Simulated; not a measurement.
# AlH2+ (triplet): correlated methods under varied settings at scale of all distances = 1.755, part 2 of 2

Gaussian basis; the settings change from run to run. Earlier steps stand in the parts before.

## (7) NEVPT4(SD)(6,4)/def2-mTZVP

in.yaml

```yaml
crystal:
  periodic: [false, false, false]
  atoms:
    - {symbol: Al, position_ang: [0.000000, 0.000000, -0.179177]}
    - {symbol: H, position_ang: [0.000000, 1.578761, 2.398200]}
    - {symbol: H, position_ang: [0.000000, -1.578761, 2.398200]}
basis:
  gaussian: {orbitals: def2-mTZVP}
total_charge: 1
magnetization: {spin_polarized: false, initial_magnetization: 2}
correlation: {method: fic_nevpt4_sd, electrons: all, active_space: {window: {electrons: 6, orbitals: 4}, states: [{multiplicity: 3, weights: [1, 1, 1, 1]}], root: 1}}
```

Launch:

```sh
> dft run in.yaml --threads 1 --pin off --events-out ev --progress --plain --max-ram 2393MiB
```

Standard output:

```text
Functional definition: HF
  name "HF"
  cite "Fock, Z. Phys. 61, 126 (1930) doi:10.1007/BF01340294"
  parent pbe
  exchange = exact_x
  correlation = 0
431 factors; integrals over basis functions are off by at most 3.5e-8 eV
mean field evaluation 1: about -6602.1694 eV, gradient 6.4e0 eV
mean field evaluation 2: about -6602.1699 eV, gradient 6.4e0 eV
mean field evaluation 4: about -6603.2907 eV, gradient 6.4e-1 eV
mean field evaluation 8: about -6603.2971 eV, gradient 1.9e-3 eV
mean field -6603.29710471 eV, -242.6666927226 hartree, gradient 1.2e-6 eV, S^2 2.000000; 0 other end points of the search recorded, 0 dependent functions left out
reference -6603.29710471 eV, -242.6666927226 hartree; 8, 6 occupied and 20, 22 virtual orbitals, 431 factors
state -6600.57510969 eV, -242.5666612507 hartree
state -6596.34915651 eV, -242.4113603358 hartree
state -6594.37110273 eV, -242.3386681999 hartree
state -6522.43477060 eV, -239.6950567545 hartree
state -6600.57510969 eV, -242.5666612507 hartree; corrected -6606.45937252 eV, -242.7829039212 hartree
state -6596.34915651 eV, -242.4113603358 hartree; corrected -6602.03428578 eV, -242.6202849827 hartree
state -6594.37110273 eV, -242.3386681999 hartree; corrected -6605.83120001 eV, -242.7598190073 hartree
state -6522.43477060 eV, -239.6950567545 hartree; corrected -6532.42944094 eV, -240.0623541148 hartree
WARN: the results are in doubt because a perturber of the state at -6594.37110273 eV, -242.3386681999 hartree has the amplitude 0.70; its orbitals belong in the active space
Total energy: -6602.03428578 eV, -242.6202849827 hartree
In doubt: a perturber of the state at -6594.37110273 eV, -242.3386681999 hartree has the amplitude 0.70; its orbitals belong in the active space
```

Wall time 5.5 s (1 thread of Intel Xeon at 2.50GHz, shared host).

From the report: 16 determinants; active occupations (of the averaged states) 1.75, 1.50, 1.50, 1.25. Mind the lines of doubt at the end of the log.

## (8) MRCISD+Q(relaxed)(6,5)/cc-pVDZ

in.yaml

```yaml
crystal:
  periodic: [false, false, false]
  atoms:
    - {symbol: Al, position_ang: [0.000000, 0.000000, -0.179177]}
    - {symbol: H, position_ang: [0.000000, 1.578761, 2.398200]}
    - {symbol: H, position_ang: [0.000000, -1.578761, 2.398200]}
basis:
  gaussian: {orbitals: cc-pVDZ}
total_charge: 1
magnetization: {spin_polarized: false, initial_magnetization: 2}
correlation: {method: fic_mrcisd_q_relaxed, electrons: all, active_space: {window: {electrons: 6, orbitals: 5}}}
```

The command is unchanged.

Standard output:

```text
Functional definition: HF
  name "HF"
  cite "Fock, Z. Phys. 61, 126 (1930) doi:10.1007/BF01340294"
  parent pbe
  exchange = exact_x
  correlation = 0
267 factors; integrals over basis functions are off by at most 4.8e-4 eV
mean field evaluation 1: about -6602.2793 eV, gradient 6.2e0 eV
mean field evaluation 2: about -6602.2808 eV, gradient 6.2e0 eV
mean field evaluation 4: about -6603.2935 eV, gradient 5.7e-1 eV
mean field evaluation 8: about -6603.2999 eV, gradient 2.1e-3 eV
mean field -6603.29992194 eV, -242.6667962540 hartree, gradient 1.5e-6 eV, S^2 2.000000; 0 other end points of the search recorded, 0 dependent functions left out
reference -6603.29992194 eV, -242.6667962540 hartree; 8, 6 occupied and 20, 22 virtual orbitals, 267 factors
state -6603.70207353 eV, -242.6815750522 hartree
contracted CI cycle   1: correlation 0.00000000 eV, 0.0000000000 hartree, residual 5.99e0 eV
contracted CI cycle   2: correlation -0.66312745 eV, -0.0243694842 hartree, residual 2.93e0 eV
contracted CI cycle   3: correlation -0.77730840 eV, -0.0285655567 hartree, residual 9.40e-1 eV
contracted CI cycle   4: correlation -0.79707406 eV, -0.0292919313 hartree, residual 3.89e-1 eV
contracted CI cycle   5: correlation -0.79953904 eV, -0.0293825176 hartree, residual 1.12e-1 eV
contracted CI cycle   6: correlation -0.79974898 eV, -0.0293902331 hartree, residual 3.17e-2 eV
contracted CI cycle   7: correlation -0.79976754 eV, -0.0293909151 hartree, residual 1.26e-2 eV
contracted CI cycle   8: correlation -0.79976937 eV, -0.0293909821 hartree, residual 3.93e-3 eV
contracted CI cycle   9: correlation -0.79976965 eV, -0.0293909924 hartree, residual 1.78e-3 eV
state -6603.70207353 eV, -242.6815750522 hartree; corrected -6604.53547199 eV, -242.7122018807 hartree
WARN: 1 active orbitals are nearly empty or full. The corrections depend on them more than the energy does, and are more stable in an active space without them
Total energy: -6604.53547199 eV, -242.7122018807 hartree
```

Run time: 3.5 s. Hardware: 1 thread of Intel Xeon at 2.50GHz, shared host.

From the report: 24 determinants; active occupations 2.00, 1.94, 1.00, 1.00, 0.06. 

## (9) CCSDT/6-31++G**

in.yaml

```yaml
crystal:
  periodic: [false, false, false]
  atoms:
    - {symbol: Al, position_ang: [0.000000, 0.000000, -0.179177]}
    - {symbol: H, position_ang: [0.000000, 1.578761, 2.398200]}
    - {symbol: H, position_ang: [0.000000, -1.578761, 2.398200]}
basis:
  gaussian: {orbitals: "6-31++G**"}
total_charge: 1
magnetization: {spin_polarized: false, initial_magnetization: 2}
hamiltonian: {xc: {name: B3LYP}}
correlation: {method: ccsdt, electrons: valence}
output: {forces: true}
```

The command is unchanged.

Standard output:

```text
Functional definition: B3LYP
  name "B3LYP"
  cite "Stephens, Devlin, Chabalowski & Frisch, J. Phys. Chem. 98, 11623 (1994) doi:10.1021/j100096a001"
  cite "Becke, Phys. Rev. A 38, 3098 (1988) doi:10.1103/PhysRevA.38.3098"
  cite "Lee, Yang & Parr, Phys. Rev. B 37, 785 (1988) doi:10.1103/PhysRevB.37.785"
  cite "Vosko, Wilk & Nusair, Can. J. Phys. 58, 1200 (1980) doi:10.1139/p80-159"
  parameter a0 = 0.2
  parameter ax = 0.72
  parameter ac = 0.81
  exchange = (1 - a0 - ax)*slater_x + ax*b88_x + a0*exact_x
  correlation = (1 - ac)*vwn_rpa_c + ac*lyp_c
538 factors; integrals over basis functions are off by at most 1.9e-7 eV
mean field evaluation 1: about -6616.1295 eV, gradient 4.2e0 eV
mean field evaluation 2: about -6616.1288 eV, gradient 4.2e0 eV
mean field evaluation 4: about -6616.5943 eV, gradient 7.3e-1 eV
mean field evaluation 8: about -6616.6101 eV, gradient 2.6e-2 eV
mean field evaluation 16: about -6616.6102 eV, gradient 8.8e-6 eV
mean field -6616.61017188 eV, -243.1559389172 hartree, gradient 8.8e-6 eV, S^2 2.000000; 0 other end points of the search recorded, 0 dependent functions left out
mean field evaluation 32: about -6602.8561 eV, gradient 1.0e-1 eV
5 core orbitals not correlated: weight in the atoms' cores, before any rotation towards them, 1.000 or more for the frozen orbitals, at most 0.000 for the correlated occupied ones
reference -6602.65363404 eV, -242.6430456117 hartree; 3, 1 occupied and 27, 29 virtual orbitals, 538 factors
second order -0.75387572 eV of doubles, -0.09992376 eV of singles
cycle   1  -1.07993864 eV  change   -2.3e-1 eV  update   5.9e-2
cycle   2  -1.22810563 eV  change   -1.5e-1 eV  update   2.7e-2
cycle   3  -1.23330649 eV  change   -5.2e-3 eV  update   3.4e-3
cycle   4  -1.23524546 eV  change   -1.9e-3 eV  update   1.2e-3
cycle   5  -1.23535918 eV  change   -1.1e-4 eV  update   9.1e-4
cycle   6  -1.23517301 eV  change    1.9e-4 eV  update   5.7e-4
cycle   7  -1.23544992 eV  change   -2.8e-4 eV  update   1.8e-4
cycle   8  -1.23546766 eV  change   -1.8e-5 eV  update   6.6e-5
cycle   9  -1.23543593 eV  change    3.2e-5 eV  update   1.5e-5
cycle  10  -1.23544489 eV  change   -9.0e-6 eV  update   8.2e-6
cycle  11  -1.23544500 eV  change   -1.1e-7 eV  update   5.3e-6
cycle  12  -1.23544353 eV  change    1.5e-6 eV  update   3.1e-6
cycle  13  -1.23544351 eV  change    2.0e-8 eV  update   1.0e-6
cycle  14  -1.23544389 eV  change   -3.8e-7 eV  update   5.5e-7
cycle  15  -1.23544385 eV  change    3.8e-8 eV  update   2.3e-7
the calculation of the forces begins
Total energy: -6603.88907789 eV, -242.6884473358 hartree
Atom 0 at     0.000000     0.000000    -0.179177 Å, force    -0.000000     0.000000     0.007535 eV/Å
Atom 1 at     0.000000     1.578761     2.398200 Å, force    -0.000000     0.030467    -0.003767 eV/Å
Atom 2 at     0.000000    -1.578761     2.398200 Å, force     0.000000    -0.030467    -0.003767 eV/Å
Dipole moment:     0.000000     0.000000    -0.236515 e Å
```

It took 19 s on 1 thread of Intel Xeon at 2.50GHz, shared host.

From the report: correlation -1.2354 eV; T1 0.037; largest double amplitude 0.10. The orbitals are Kohn-Sham ones, so correlation energy and T1 don't compare with those on Hartree-Fock orbitals.

## (10) CISD/def2-SVPD

in.yaml

```yaml
crystal:
  periodic: [false, false, false]
  atoms:
    - {symbol: Al, position_ang: [0.000000, 0.000000, -0.179177]}
    - {symbol: H, position_ang: [0.000000, 1.578761, 2.398200]}
    - {symbol: H, position_ang: [0.000000, -1.578761, 2.398200]}
basis:
  gaussian: {orbitals: def2-SVPD}
total_charge: 1
magnetization: {spin_polarized: false, initial_magnetization: 2}
correlation: {active_space: {ras: {orbitals: [1, 2, 32], electrons: 4, max_holes: 2, max_particles: 2}, fixed_orbitals: true}}
```

Same command.

Standard output:

```text
Functional definition: HF
  name "HF"
  cite "Fock, Z. Phys. 61, 126 (1930) doi:10.1007/BF01340294"
  parent pbe
  exchange = exact_x
  correlation = 0
370 factors; integrals over basis functions are off by at most 8.2e-4 eV
mean field evaluation 1: about -6600.0077 eV, gradient 6.3e0 eV
mean field evaluation 2: about -6600.0078 eV, gradient 6.3e0 eV
mean field evaluation 4: about -6601.0770 eV, gradient 6.2e-1 eV
mean field evaluation 8: about -6601.0836 eV, gradient 2.2e-3 eV
mean field -6601.08356881 eV, -242.5853467786 hartree, gradient 2.0e-6 eV, S^2 2.000000; 0 other end points of the search recorded, 0 dependent functions left out
reference -6601.08356881 eV, -242.5853467786 hartree; 8, 6 occupied and 32, 34 virtual orbitals, 370 factors
state -6602.18818867 eV, -242.6259408097 hartree
Total energy: -6602.18818867 eV, -242.6259408097 hartree
```

It took 2.6 s on 1 thread of Intel Xeon at 2.50GHz, shared host.

From the report: 3,646 determinants.

## (11) The runs in one table

 † marks a result that the program doubts.

```csv
level,correlated,functions,energy (eV),time
CCSDT(Q)/B on ROHF/def2-SVPD,outside noble gas,40,-6602.1940,11 s
"NEVPT4(SD)(4,4)/def2-SVP",valence,28,-6601.9711,2.4 s
MP2 on UHF/aug-cc-pVDZ,all,45,-6604.2190,1.9 s
FCI/6-31++G** (relativity set),outside noble gas,35,-6614.7372,2.9 s
"CASCI(4,3)/cc-pVDZ",,28,-6603.2999,1.1 s
"NEVPT4(SD)(6,4)/def2-mTZVP (excited root 1 of an average) †",all,28,-6602.0343,5.5 s
"MRCISD+Q(relaxed)(6,5)/cc-pVDZ †",all,28,-6604.5355,3.5 s
CCSDT/6-31++G** (on B3LYP orbitals),valence,35,-6603.8891,19 s
CISD/def2-SVPD,outside noble gas,40,-6602.1882,2.6 s
```

## (12) Results

This closing draws on all 2 parts.

| quantity | value |
| --- | --- |
| runs | 9 |
| quickest | CASCI(4,3)/cc-pVDZ, 1.1 s |
| slowest | CCSDT/6-31++G** (on B3LYP orbitals), 19 s |

Total energies in different bases, with other cores or another treatment of relativity can't be set against each other. CCSDT/6-31++G** (on B3LYP orbitals) took 17 times as long as CASCI(4,3)/cc-pVDZ; the jobs differ in more than the method.
